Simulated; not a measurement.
In plane-wave PAW PBE, CaBr$_{2}$ in the orthorhombic phase (Pnnm; Br on 4g, Ca on 2a) relaxes to a = 6.710 Å, b = 6.967 Å, c = 4.384 Å. Ca has 6 nearest neighbours from 2.91 Å (octahedral). Against the elements it lies at -2.05 eV/atom, with no fitted shifts.

The Kohn–Sham gap is 4.55 eV (direct). The valence maximum lies at Γ and the conduction minimum at Γ. The electron mass is 0.56, 1.1, 1.1 mₑ (principal values).

The bulk modulus is 20.0 GPa.

Measured, for comparison: ΔH_f (eV/atom) -2.36 [room temperature; 298 K; as given in Amanda Wang, Ryan Kingsbury, Matthew McDermott et al., Scientific Reports (2021), doi:10.1038/s41598-021-94550-5] against -2.05. The calculation is for a static lattice.

The workflow started from an entry of the Crystallography Open Database (COD). Its standing as an ambient phase is unchecked. The PBE relaxation kept the symmetry of its start; whether a distortion lowers the energy is not shown. The references are the lowest solids computed at this level, not always the standard phases. Scalar-relativistic: spin–orbit coupling is off unless named, which matters more the heavier the elements.

Potentials: the later of the program's two PAW sets.
